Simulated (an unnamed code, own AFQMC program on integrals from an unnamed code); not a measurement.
# SiNH3 (singlet): AFQMC on the coupled-cluster ladder at distance Si1–N2 = 1.519 Å, cc-pVDZ

How near does AFQMC come to the top of the ladder for SiNH3 (singlet)?

The runs use the unnamed code, Gaussian basis, and an in-house AFQMC program on its integrals; all values are calculated; cc-pVDZ, frozen cores.

The runs, in order: PBE (unrestricted); r2SCAN (unrestricted); PBE0 (unrestricted); B3LYP (unrestricted); wB97M-V (unrestricted); B2PLYP (unrestricted); CCSD(T) on RHF; CCSDT(Q) on RHF; Phaseless AFQMC, CISD trial on RHF; Phaseless AFQMC, single-determinant trial on RHF; Free-projection AFQMC, CISD trial on RHF; UHF.

2 further runs of the same task are left out: 2 that didn't finish.

### 1 The system

The geometry derives from a PBE0/def2-TZVP stationary point (not a proven minimum). One bond is set to the value named and the two fragments are kept rigid.

5 atoms, charge 0, spin multiplicity 1.

Atoms are counted from 1 here; the program's logs count them from 0.

Bond lengths: Si1–N2 1.519 Å, Si1–H3 1.532 Å, N2–H4 1.008 Å, N2–H5 1.008 Å. Angles: N2–Si1–H3 94.1°, Si1–N2–H4 126.3°, Si1–N2–H5 121.7°, H4–N2–H5 112.0°.

### 2 PBE (unrestricted)

File in.yaml:

```yaml
crystal:
  periodic: [false, false, false]
  atoms:
    - {symbol: Si, position_ang: [0.000000, -0.076016, 0.557991]}
    - {symbol: N, position_ang: [0.000000, 0.040137, -0.956561]}
    - {symbol: H, position_ang: [0.000000, 1.439372, 0.783962]}
    - {symbol: H, position_ang: [0.000000, 0.895929, -1.489192]}
    - {symbol: H, position_ang: [0.000000, -0.774934, -1.550053]}
basis:
  gaussian: {orbitals: cc-pVDZ}
magnetization: {spin_polarized: true, initial_magnetization: 0}
hamiltonian: {xc: {name: PBE}}
output: {orbitals: {seedname: orbitals}}
```

Command:

```sh
dft run in.yaml --threads 1 --pin off --events-out ev --progress --plain --max-ram 1382MiB
```

The log of the run:

```text
Functional definition: PBE
  name "PBE"
  cite "Perdew, Burke & Ernzerhof, Phys. Rev. Lett. 77, 3865 (1996) doi:10.1103/PhysRevLett.77.3865"
  parent pbe
  parameter kappa = 0.804
  parameter beta = 0.06672455060314922
  exchange = pbe_x(kappa = kappa, mu = beta*pi^2/3)
  correlation = pbe_c(beta = beta)
610 factors; their error is unknown
mean field evaluation 1: about -9400.8526 eV, gradient 4.5e1 eV
mean field evaluation 2: about -9367.5517 eV, gradient 8.4e1 eV
mean field evaluation 4: about -9408.7181 eV, gradient 4.1e0 eV
mean field evaluation 8: about -9408.8652 eV, gradient 5.1e-2 eV
mean field evaluation 16: about -9408.8502 eV, gradient 1.4e-5 eV
mean field -9408.85021726 eV, -345.7688679368 hartree, gradient 1.4e-5 eV, S^2 0.000000; 0 other end points of the search recorded, 0 dependent functions left out
reference -9408.85024574 eV, -345.7688689831 hartree; 12, 12 occupied and 35, 35 virtual orbitals, 610 factors
Total energy: -9408.85024574 eV, -345.7688689831 hartree
```

Run time: 1 s. Hardware: 1 thread of Arm Neoverse V2, shared host.

From the report: ⟨S²⟩ of the determinant 0.000 (pure singlet: 0.00).

### 3 r2SCAN (unrestricted)

in.yaml, as its differences from that of step 2:

```diff
@@ -11,3 +11,2 @@
 magnetization: {spin_polarized: true, initial_magnetization: 0}
-hamiltonian: {xc: {name: PBE}}
-output: {orbitals: {seedname: orbitals}}
+hamiltonian: {xc: {name: r2SCAN}}
```

The command is unchanged.

The log of the run:

```text
Functional definition: r2SCAN
  name "r2SCAN"
  cite "Furness, Kaplan, Ning, Perdew & Sun, J. Phys. Chem. Lett. 11, 8208 (2020) doi:10.1021/acs.jpclett.0c02405"
  cite "Furness, Kaplan, Ning, Perdew & Sun, J. Phys. Chem. Lett. 11, 9248 (2020) doi:10.1021/acs.jpclett.0c03077"
  parent r2scan
  parameter k0 = 0.174
  parameter k1 = 0.065
  parameter a1 = 4.9479
  exchange = r2scan_x(k0 = k0, k1 = k1, a1 = a1)
  correlation = r2scan_c
610 factors; their error is unknown
mean field evaluation 1: about -9406.6876 eV, gradient 4.0e1 eV
mean field evaluation 2: about -9385.0635 eV, gradient 7.2e1 eV
mean field evaluation 4: about -9413.1832 eV, gradient 2.5e0 eV
mean field evaluation 8: about -9413.2334 eV, gradient 2.5e-2 eV
mean field evaluation 16: about -9411.9481 eV, gradient 5.2e0 eV
mean field -9413.21838273 eV, -345.9293950568 hartree, gradient 1.8e-5 eV, S^2 0.000000; 1 other end points of the search recorded, 0 dependent functions left out
reference -9413.21839151 eV, -345.9293953792 hartree; 12, 12 occupied and 35, 35 virtual orbitals, 610 factors
Total energy: -9413.21839151 eV, -345.9293953792 hartree
```

Run time: 2.5 s. Hardware: 1 thread of Arm Neoverse V2, shared host.

From the report: ⟨S²⟩ of the determinant 0.000 (pure singlet: 0.00).

### 4 PBE0 (unrestricted)

in.yaml, as its differences from that of step 3:

```diff
@@ -11,2 +11,3 @@
 magnetization: {spin_polarized: true, initial_magnetization: 0}
-hamiltonian: {xc: {name: r2SCAN}}
+hamiltonian: {xc: {name: PBE0}}
+output: {orbitals: {seedname: orbitals}}
```

Same command.

The log of the run:

```text
Functional definition: PBE0
  name "PBE0"
  cite "Adamo & Barone, J. Chem. Phys. 110, 6158 (1999) doi:10.1063/1.478522"
  cite "Perdew, Burke & Ernzerhof, Phys. Rev. Lett. 77, 3865 (1996) doi:10.1103/PhysRevLett.77.3865"
  parent pbe
  parameter a = 0.25
  parameter kappa = 0.804
  parameter beta = 0.06672455060314922
  exchange = (1 - a)*pbe_x(kappa = kappa, mu = beta*pi^2/3) + a*exact_x
  correlation = pbe_c(beta = beta)
450 factors; integrals over basis functions are off by at most 1.3e-3 eV
mean field evaluation 1: about -9404.6229 eV, gradient 3.6e1 eV
mean field evaluation 2: about -9396.2308 eV, gradient 5.4e1 eV
mean field evaluation 4: about -9409.6937 eV, gradient 1.0e0 eV
mean field evaluation 8: about -9409.7953 eV, gradient 9.8e-3 eV
mean field evaluation 16: about -9408.4452 eV, gradient 5.0e0 eV
mean field -9409.79533386 eV, -345.8036003310 hartree, gradient 5.7e-5 eV, S^2 0.000000; 1 other end points of the search recorded, 0 dependent functions left out
reference -9409.79535491 eV, -345.8036011047 hartree; 12, 12 occupied and 35, 35 virtual orbitals, 450 factors
Total energy: -9409.79535491 eV, -345.8036011047 hartree
```

Wall time 1.4 s (1 thread of Arm Neoverse V2, shared host).

From the report: ⟨S²⟩ of the determinant 0.000 (pure singlet: 0.00).

### 5 B3LYP (unrestricted)

in.yaml, as its differences from that of step 4:

```diff
@@ -11,3 +11,2 @@
 magnetization: {spin_polarized: true, initial_magnetization: 0}
-hamiltonian: {xc: {name: PBE0}}
-output: {orbitals: {seedname: orbitals}}
+hamiltonian: {xc: {name: B3LYP}}
```

The command is unchanged.

The log of the run, shortened:

```text
Functional definition: B3LYP
  name "B3LYP"
  cite "Stephens, Devlin, Chabalowski & Frisch, J. Phys. Chem. 98, 11623 (1994) doi:10.1021/j100096a001"
  cite "Becke, Phys. Rev. A 38, 3098 (1988) doi:10.1103/PhysRevA.38.3098"
  cite "Lee, Yang & Parr, Phys. Rev. B 37, 785 (1988) doi:10.1103/PhysRevB.37.785"
  cite "Vosko, Wilk & Nusair, Can. J. Phys. 58, 1200 (1980) doi:10.1139/p80-159"
[...]
450 factors; integrals over basis functions are off by at most 1.3e-3 eV
[...]
mean field -9415.52388416 eV, -346.0141206716 hartree, gradient 5.9e-5 eV, S^2 0.000000; 0 other end points of the search recorded, 0 dependent functions left out
reference -9415.52407892 eV, -346.0141278288 hartree; 12, 12 occupied and 35, 35 virtual orbitals, 450 factors
Total energy: -9415.52407892 eV, -346.0141278288 hartree
```

Run time: 1.2 s. Hardware: 1 thread of Arm Neoverse V2, shared host.

From the report: ⟨S²⟩ of the determinant 0.000 (pure singlet: 0.00).

### 6 wB97M-V (unrestricted)

in.yaml, as its differences from that of step 5:

```diff
@@ -11,2 +11,3 @@
 magnetization: {spin_polarized: true, initial_magnetization: 0}
-hamiltonian: {xc: {name: B3LYP}}
+hamiltonian: {xc: {name: wB97M-V}}
+output: {orbitals: {seedname: orbitals}}
```

Launched as before.

The log of the run, shortened:

```text
Functional definition: wB97M-V
  name "wB97M-V"
  cite "Mardirossian & Head-Gordon, J. Chem. Phys. 144, 214110 (2016) doi:10.1063/1.4952647"
  cite "Becke, J. Chem. Phys. 107, 8554 (1997) doi:10.1063/1.475007"
  cite "Vydrov & Van Voorhis, J. Chem. Phys. 133, 244103 (2010) doi:10.1063/1.3521275"
  # Of w^i u^j: cxij and so on, Table III.
[...]
  gx(w, u) = 1 - cx + cx01*u + cx10*w
  gss(w, u) = css00 + css04*u^4 + css10*w + css20*w^2 + css43*w^4*u^3
  gos(w, u) = cos00 + cos10*w + (cos20 + cos21*u)*w^2 + (cos60 + cos61*u)*w^6
[...]
      + integral(e_c_pw_mod_opposite_spin*gos(b97_w_opposite, b97_u_opposite)) + vv10(b, c)
450 factors; integrals over basis functions are off by at most 1.3e-3 eV
153 factors; integrals over basis functions are off by at most 1.0e-5 eV
[...]
mean field -9413.72184677 eV, -345.9478970188 hartree, gradient 1.9e-5 eV, S^2 0.000000; 0 other end points of the search recorded, 0 dependent functions left out
reference -9413.72187803 eV, -345.9478981677 hartree; 12, 12 occupied and 35, 35 virtual orbitals, 450 factors
Total energy: -9413.72187803 eV, -345.9478981677 hartree
```

Run time: 5.5 s. Hardware: 1 thread of Arm Neoverse V2, shared host.

From the report: ⟨S²⟩ of the determinant 0.000 (pure singlet: 0.00).

### 7 B2PLYP (unrestricted)

in.yaml, as its differences from that of step 6:

```diff
@@ -11,3 +11,3 @@
 magnetization: {spin_polarized: true, initial_magnetization: 0}
-hamiltonian: {xc: {name: wB97M-V}}
-output: {orbitals: {seedname: orbitals}}
+hamiltonian: {xc: {name: B2PLYP}}
+correlation: {electrons: outside_noble_gas}
```

Same command.

The log of the run, shortened:

```text
Functional definition: B2PLYP
  name "B2PLYP"
  cite "Grimme, J. Chem. Phys. 124, 034108 (2006) doi:10.1063/1.2148954"
  cite "Becke, Phys. Rev. A 38, 3098 (1988) doi:10.1103/PhysRevA.38.3098"
  cite "Lee, Yang & Parr, Phys. Rev. B 37, 785 (1988) doi:10.1103/PhysRevB.37.785"
[...]
450 factors; integrals over basis functions are off by at most 1.3e-3 eV
[...]
mean field -9407.56707221 eV, -345.7217132257 hartree, gradient 1.7e-6 eV, S^2 0.000000; 2 other end points of the search recorded, 0 dependent functions left out
6 core orbitals not correlated: weight in the atoms' cores, before any rotation towards them, 1.000 or more for the frozen orbitals, at most 0.000 for the correlated occupied ones
reference -9407.56719449 eV, -345.7217177195 hartree; 6, 6 occupied and 35, 35 virtual orbitals, 450 factors
second order -8.63806547 eV of doubles, -0.00000000 eV of singles
Total energy: -9409.89947217 eV, -345.8074273433 hartree
```

It took 1.5 s on 1 thread of Arm Neoverse V2, shared host.

From the report: ⟨S²⟩ of the determinant 0.000 (pure singlet: 0.00).

### 8 CCSD(T) on RHF

in.yaml, as its differences from that of step 7:

```diff
@@ -10,4 +10,3 @@
   gaussian: {orbitals: cc-pVDZ}
-magnetization: {spin_polarized: true, initial_magnetization: 0}
-hamiltonian: {xc: {name: B2PLYP}}
-correlation: {electrons: outside_noble_gas}
+magnetization: {spin_polarized: false}
+correlation: {method: ccsd_t, electrons: outside_noble_gas, hamiltonian_folder: ham}
```

Launched as before.

The log of the run, shortened:

```text
Functional definition: HF
  name "HF"
  cite "Fock, Z. Phys. 61, 126 (1930) doi:10.1007/BF01340294"
  parent pbe
[...]
450 factors; integrals over basis functions are off by at most 1.3e-3 eV
[...]
mean field -9390.06645024 eV, -345.0785772305 hartree, gradient 1.0e-6 eV, S^2 0.000000; 0 other end points of the search recorded, 0 dependent functions left out
6 core orbitals not correlated: weight in the atoms' cores, before any rotation towards them, 1.000 or more for the frozen orbitals, at most 0.000 for the correlated occupied ones
reference -9390.06645024 eV, -345.0785772305 hartree; 6, 6 occupied and 35, 35 virtual orbitals, 450 factors
second order -7.01767404 eV of doubles, -0.00000000 eV of singles
cycle   1  -7.52080782 eV  change   -5.0e-1 eV  update   7.2e-2
[...]
cycle   9  -7.82184596 eV  change    2.0e-6 eV  update   8.3e-6
perturbative correction -0.20052335 eV, -0.0073690972 hartree
Total energy: -9398.08881955 eV, -345.3733938650 hartree
```

It took 0.45 s on 1 thread of Arm Neoverse V2, shared host.

From the report: correlation -8.0224 eV; T1 0.014; largest double amplitude 0.08.

This run also writes the integrals to the folder ham.

(Part 1 of 2 ends here.)
